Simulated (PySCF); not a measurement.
PySCF input (MN15/def2-TZVPD):

```python
from pyscf import gto, scf, dft

mol = gto.M(
    atom='''
    O     0.82448034   -0.71617835   -0.05253853
    C    -0.34237428   -0.21782999    0.00514315
    O    -0.61283652    1.00175597    0.05424341
    H     1.56965726   -0.07432635   -0.05830396
    H    -1.20856211   -0.90331471    0.01380597
    ''',
    basis='def2-tzvpd',
    charge=1,
    spin=1,
    verbose=4,
)

mf = dft.UKS(mol, xc='mn15').density_fit(auxbasis='def2-universal-jkfit')
mf.grids.level = 4
mf.conv_tol = 1e-9
mf.max_cycle = 100
mf.max_memory = 1500
mf.kernel()
if not mf.converged:
    mf = mf.newton()
    mf.kernel(mf.make_rdm1())
for _ in range(2):
    mo, _, stable, _ = mf.stability(return_status=True)
    if stable:
        break
    mf.kernel(mf.make_rdm1(mo, mf.mo_occ))
mf.analyze()
```

Output:

```
PySCF version 2.14.0

[INPUT] verbose = 4
[INPUT] num. atoms = 5
[INPUT] num. electrons = 23
[INPUT] charge = 1
[INPUT] spin (= nelec alpha-beta = 2S) = 1
[INPUT] symmetry False subgroup None
[INPUT] Mole.unit = angstrom
[INPUT] Symbol           X                Y                Z      unit          X                Y                Z       unit  Magmom
[INPUT]  1 O      0.824480340000  -0.716178350000  -0.052538530000 AA    1.558042037688  -1.353380937843  -0.099283432687 Bohr   0.0
[INPUT]  2 C     -0.342374280000  -0.217829990000   0.005143150000 AA   -0.646993621295  -0.411639022817   0.009719144918 Bohr   0.0
[INPUT]  3 O     -0.612836520000   1.001755970000   0.054243410000 AA   -1.158093181932   1.893044426948   0.102505188962 Bohr   0.0
[INPUT]  4 H      1.569657260000  -0.074326350000  -0.058303960000 AA    2.966222330835  -0.140456445339  -0.110178516378 Bohr   0.0
[INPUT]  5 H     -1.208562110000  -0.903314710000   0.013805970000 AA   -2.283851392426  -1.707017406191   0.026089502184 Bohr   0.0

nuclear repulsion = 70.3656150767953
number of shells = 51
number of NR pGTOs = 184
number of NR cGTOs = 135
basis = def2-tzvpd
ecp = {}

******** <class 'pyscf.df.df_jk.DFUKS'> ********
method = DFUKS
initial guess = minao
damping factor = 0
level_shift factor = 0
DIIS = <class 'pyscf.scf.diis.CDIIS'>
diis_start_cycle = 1
diis_space = 8
diis_damp = 0
SCF conv_tol = 1e-09
SCF conv_tol_grad = None
SCF max_cycles = 100
direct_scf = False
number electrons alpha = 12  beta = 11
XC library pyscf.dft.libxc version 7.1.2
    S. Lehtola, C. Steigemann, M. J. T. Oliveira, and M. A. L. Marques,  SoftwareX 7, 1–5 (2018)
XC functionals = mn15
    H. S. Yu, X. He, S. L. Li, and D. G. Truhlar,  Chem. Sci. 7, 5032–5051 (2016)
    H. S. Yu, X. He, S. L. Li, and D. G. Truhlar,  Chem. Sci. 7, 5032–5051 (2016)
radial grids:
    Treutler-Ahlrichs [JCP 102, 346 (1995); DOI:10.1063/1.469408] (M4) radial grids

becke partition: Becke, JCP 88, 2547 (1988); DOI:10.1063/1.454033
pruning grids: <function nwchem_prune>
grids dens level: 4
symmetrized grids: False
atomic radii adjust function: <function treutler_atomic_radii_adjust>
small_rho_cutoff = 0
Set gradient conv threshold to 3.16228e-05
tot grids = 116544
******** <class 'pyscf.df.df.DF'> ********
auxbasis = def2-universal-jkfit
init E= -190.024129884517
  alpha nocc = 12  HOMO = -0.383695312182581  LUMO = -0.054610574685249
  beta  nocc = 11  HOMO = -0.435670503323969  LUMO = -0.383695312182578

WARN: HOMO -0.383695312182581 >= LUMO -0.383695312182578
[...]
  beta  nocc = 11  HOMO = -0.710795568653484  LUMO = -0.468252649708329
  HOMO = -0.710795568653  LUMO = -0.468252649708  gap/eV = 6.59993
Extra cycle  E= -189.238545283643  delta_E= -3.97e-11  |g|= 7.63e-06  |ddm|= 1.1e-05
converged SCF energy = -189.238545283643  <S^2> = 0.75438509  2S+1 = 2.0043803
uhf_internal: lowest eigs of H = [0.0836305  0.24593699 0.41143723]
<class 'pyscf.df.df_jk.DFUKS'> wavefunction is stable in the internal stability analysis
**** SCF Summaries ****
Total Energy =                        -189.238545283643418
Nuclear Repulsion Energy =              70.365615076795322
One-electron Energy =                 -390.609689847033394
Two-electron Energy =                  131.005529486594611
Two-electron Coulomb Energy =          153.766530957216901
DFT Exchange-Correlation Energy =      -22.761001470622297
HOMO-LUMO gap [eV] =                     6.599928993834181
**** MO energy ****
                             alpha | beta                alpha | beta
MO #1   energy= -19.2565583891378  | -19.2412047567477  occ= 1 | 1
MO #2   energy= -19.1999610599757  | -19.1989067958249  occ= 1 | 1
MO #3   energy= -10.5266967697313  | -10.5274992728186  occ= 1 | 1
MO #4   energy= -1.5188562427696   | -1.49483767143266  occ= 1 | 1
MO #5   energy= -1.43270019597303  | -1.39926774575369  occ= 1 | 1
MO #6   energy= -1.03668075304695  | -1.02873132338634  occ= 1 | 1
MO #7   energy= -0.928121517785232 | -0.893598325694278 occ= 1 | 1
MO #8   energy= -0.904901671501875 | -0.871936302877394 occ= 1 | 1
MO #9   energy= -0.84853012936841  | -0.837207584009906 occ= 1 | 1
MO #10  energy= -0.757509466901776 | -0.747346628922706 occ= 1 | 1
MO #11  energy= -0.752651302291187 | -0.710795568653484 occ= 1 | 1
MO #12  energy= -0.72773576487748  | -0.468252649708329 occ= 1 | 0
MO #13  energy= -0.299743364144536 | -0.297804779142833 occ= 0 | 0
MO #14  energy= -0.163581783514392 | -0.159084713384175 occ= 0 | 0
MO #15  energy= -0.121572182329565 | -0.117772676420405 occ= 0 | 0
MO #16  energy= -0.0886081292346361 | -0.0841911656613967 occ= 0 | 0
MO #17  energy= -0.0657461235911492 | -0.0655463927552602 occ= 0 | 0
MO #18  energy= -0.0600645798464532 | -0.0570442274582346 occ= 0 | 0
MO #19  energy= -0.0282529115592796 | -0.0225622595805289 occ= 0 | 0
MO #20  energy= -0.018635630047579 | -0.017801002791033 occ= 0 | 0
MO #21  energy= -0.00635641557996375 | -0.00456236814094381 occ= 0 | 0
MO #22  energy= -0.00224114031016001 | -0.00204670973137957 occ= 0 | 0
MO #23  energy= 0.0120564774560429 | 0.0147572193696342 occ= 0 | 0
MO #24  energy= 0.0283764787840631 | 0.0329420393710753 occ= 0 | 0
MO #25  energy= 0.0434356526428853 | 0.0511781123084885 occ= 0 | 0
MO #26  energy= 0.0740862981110624 | 0.0753191246369127 occ= 0 | 0
MO #27  energy= 0.105289281498736  | 0.105806456100835  occ= 0 | 0
MO #28  energy= 0.113960341184309  | 0.114480074458912  occ= 0 | 0
MO #29  energy= 0.119485085241849  | 0.125905127817649  occ= 0 | 0
MO #30  energy= 0.135382300481162  | 0.1411189874356    occ= 0 | 0
MO #31  energy= 0.145014323308199  | 0.147489120023388  occ= 0 | 0
MO #32  energy= 0.152958660674498  | 0.157620820434795  occ= 0 | 0
MO #33  energy= 0.167920663724556  | 0.170540746425014  occ= 0 | 0
MO #34  energy= 0.179808843502786  | 0.179640128154929  occ= 0 | 0
MO #35  energy= 0.190113454039424  | 0.192977569347261  occ= 0 | 0
MO #36  energy= 0.205606814147307  | 0.207430554729859  occ= 0 | 0
MO #37  energy= 0.221542714098767  | 0.229229352569047  occ= 0 | 0
MO #38  energy= 0.238345580047701  | 0.245686482007814  occ= 0 | 0
MO #39  energy= 0.247168864033157  | 0.248853214025979  occ= 0 | 0
MO #40  energy= 0.277185820617634  | 0.283394534567462  occ= 0 | 0
MO #41  energy= 0.29349929572855   | 0.296951948789559  occ= 0 | 0
MO #42  energy= 0.295850721832433  | 0.301524701374668  occ= 0 | 0
MO #43  energy= 0.354033907571067  | 0.355150748662348  occ= 0 | 0
MO #44  energy= 0.36366437037258   | 0.369352565716616  occ= 0 | 0
MO #45  energy= 0.393034261878587  | 0.399168518707707  occ= 0 | 0
MO #46  energy= 0.394965704013047  | 0.399190992751813  occ= 0 | 0
MO #47  energy= 0.404335602145416  | 0.409284226856019  occ= 0 | 0
MO #48  energy= 0.425404597941373  | 0.430484564457014  occ= 0 | 0
MO #49  energy= 0.440380179488159  | 0.449315131295297  occ= 0 | 0
MO #50  energy= 0.484312524258964  | 0.486307334504552  occ= 0 | 0
MO #51  energy= 0.518527627618136  | 0.522149831340549  occ= 0 | 0
MO #52  energy= 0.522297037141232  | 0.523699006452163  occ= 0 | 0
MO #53  energy= 0.552987752951886  | 0.553070037349766  occ= 0 | 0
MO #54  energy= 0.588158050819843  | 0.589491197548295  occ= 0 | 0
MO #55  energy= 0.624847881990757  | 0.629395877105761  occ= 0 | 0
MO #56  energy= 0.66045394308006   | 0.669312968396352  occ= 0 | 0
MO #57  energy= 0.664911187230007  | 0.670728822103962  occ= 0 | 0
MO #58  energy= 0.698659381443696  | 0.698911061205685  occ= 0 | 0
MO #59  energy= 0.710476082468703  | 0.72842129342315   occ= 0 | 0
MO #60  energy= 0.778202003210694  | 0.795245258633479  occ= 0 | 0
MO #61  energy= 0.821288724348829  | 0.826195397265813  occ= 0 | 0
MO #62  energy= 0.86844140066254   | 0.868056642134388  occ= 0 | 0
MO #63  energy= 0.897335139537468  | 0.902809880311253  occ= 0 | 0
MO #64  energy= 0.944937668467954  | 0.949160682910989  occ= 0 | 0
MO #65  energy= 1.02563827106729   | 1.03118137304158   occ= 0 | 0
MO #66  energy= 1.09343619854923   | 1.09870417230587   occ= 0 | 0
MO #67  energy= 1.28315612959059   | 1.28067962179658   occ= 0 | 0
MO #68  energy= 1.35227788884662   | 1.35296914464243   occ= 0 | 0
MO #69  energy= 1.3534894744312    | 1.3742115459415    occ= 0 | 0
MO #70  energy= 1.38113918932258   | 1.4093811408557    occ= 0 | 0
MO #71  energy= 1.38670892086393   | 1.4229510835024    occ= 0 | 0
MO #72  energy= 1.48981676081076   | 1.49444881134165   occ= 0 | 0
MO #73  energy= 1.53921414212969   | 1.54015862651119   occ= 0 | 0
MO #74  energy= 1.57053643642944   | 1.58869116259276   occ= 0 | 0
MO #75  energy= 1.64429527953767   | 1.64672596083603   occ= 0 | 0
MO #76  energy= 1.67251689071071   | 1.67838769676092   occ= 0 | 0
MO #77  energy= 1.75564647704322   | 1.7649358410627    occ= 0 | 0
MO #78  energy= 1.7583049780274    | 1.77167430563926   occ= 0 | 0
MO #79  energy= 1.87285506495763   | 1.88033879099973   occ= 0 | 0
MO #80  energy= 1.92487914247976   | 1.92803346313477   occ= 0 | 0
MO #81  energy= 1.95595456999239   | 1.95710093302057   occ= 0 | 0
MO #82  energy= 1.96956038958127   | 1.98108662865238   occ= 0 | 0
MO #83  energy= 2.07101000338316   | 2.07576682850703   occ= 0 | 0
MO #84  energy= 2.17690422243992   | 2.18919584318496   occ= 0 | 0
MO #85  energy= 2.21506624745557   | 2.24421430601695   occ= 0 | 0
MO #86  energy= 2.32188629604008   | 2.328993361153     occ= 0 | 0
MO #87  energy= 2.4292221619219    | 2.4267796387293    occ= 0 | 0
MO #88  energy= 2.4482235881563    | 2.44667799570839   occ= 0 | 0
MO #89  energy= 2.52180253623925   | 2.52595422919586   occ= 0 | 0
MO #90  energy= 2.56371691412067   | 2.58285743691504   occ= 0 | 0
MO #91  energy= 2.58839117373886   | 2.60570720995419   occ= 0 | 0
MO #92  energy= 2.70830385901958   | 2.69795080505245   occ= 0 | 0
MO #93  energy= 2.72844997067977   | 2.7287894414123    occ= 0 | 0
MO #94  energy= 2.72937429905289   | 2.73140888543438   occ= 0 | 0
MO #95  energy= 2.81109778786643   | 2.8020771252504    occ= 0 | 0
MO #96  energy= 2.81412113462975   | 2.81996612526149   occ= 0 | 0
MO #97  energy= 2.89978280787989   | 2.92096366294349   occ= 0 | 0
MO #98  energy= 2.93551930322656   | 2.97092283412043   occ= 0 | 0
MO #99  energy= 2.94930808682527   | 2.98288414834612   occ= 0 | 0
MO #100 energy= 3.10092948584728   | 3.09392243222435   occ= 0 | 0
MO #101 energy= 3.12350395382394   | 3.12485094252589   occ= 0 | 0
MO #102 energy= 3.16087154455189   | 3.1533051983898    occ= 0 | 0
MO #103 energy= 3.44039497316954   | 3.44200319436928   occ= 0 | 0
MO #104 energy= 3.51784319755329   | 3.5289816123742    occ= 0 | 0
[...]
```
